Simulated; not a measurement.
Si2W, first-principles data

Si₂W:
```
CELL_PARAMETERS angstrom
     -1.59289     1.59289     3.88623
      1.59289    -1.59289     3.88623
      1.59289     1.59289    -3.88623
ATOMIC_POSITIONS crystal
  Si 0.33469 0.33469 0.00000
  Si 0.66531 0.66531 0.00000
  W  0.00000 0.00000 0.00000
```

Space group I4/mmm (No. 139), MoSi2 or CaC2 type; conventional cell a = b = 3.186 Å, c = 7.772 Å, α = β = γ = 90.00°.

Method: plane-wave PAW LDA. The cell and atoms are relaxed at this level. Other levels are named where they apply.

**Cell and energy**

- Volume per atom: 13.15 Å³
- Density: 10.10 g/cm³
- Formation energy from the elements (no fitted shifts): -0.44 eV/atom

**Electronic structure**

- Electronic character = metallic (no gap)
- Density of states at the Fermi level = 0.07 states/eV per atom (mean over ±0.08 eV)

**Mechanics**

* **Bulk modulus (Birch–Murnaghan fit)**: 238 GPa
* **Pressure derivative B′**: 4.4

**Phonons**

- Highest zone-centre frequency: 451 cm⁻¹
- Zone-centre stability: no imaginary mode at Γ

Measured values beside these (the calculation is for a static lattice, so differences also hold thermal and zero-point effects unless the basis says static lattice):

| quantity | measured | LDA | basis and source |
|---|---|---|---|
| a (Å) | 3.214 | 3.186 | temperature not stated; as given in Orest Pavlosiuk, Przemysław Wojciech Swatek, Jian-Ping Wang et al., Physical review. B. (2022), arXiv:2202.05362 |
| c (Å) | 7.831 | 7.772 | temperature not stated; as given in Orest Pavlosiuk, Przemysław Wojciech Swatek, Jian-Ping Wang et al., Physical review. B. (2022), arXiv:2202.05362 |
| ΔH_f (eV/atom) | -0.28 | -0.44 | room temperature; 298 K; as given in Amanda Wang, Ryan Kingsbury, Matthew McDermott et al., Scientific Reports (2021), doi:10.1038/s41598-021-94550-5 |

Symmetry was held in the LDA relaxation. No spin polarisation was allowed. As this level gives no gap, phonon frequencies hold no LO–TO term and depend on the k-mesh and smearing (Fermi–Dirac, 0.1 eV here). The references are the lowest solids computed at this level, not always the standard phases. Spin–orbit coupling is left out wherever it is not named.

Potentials: the earlier of the program's two PAW sets. The files were generated under PBE; for other functionals the program regenerates the frozen cores, and for LDA and PBEsol the local potential too.
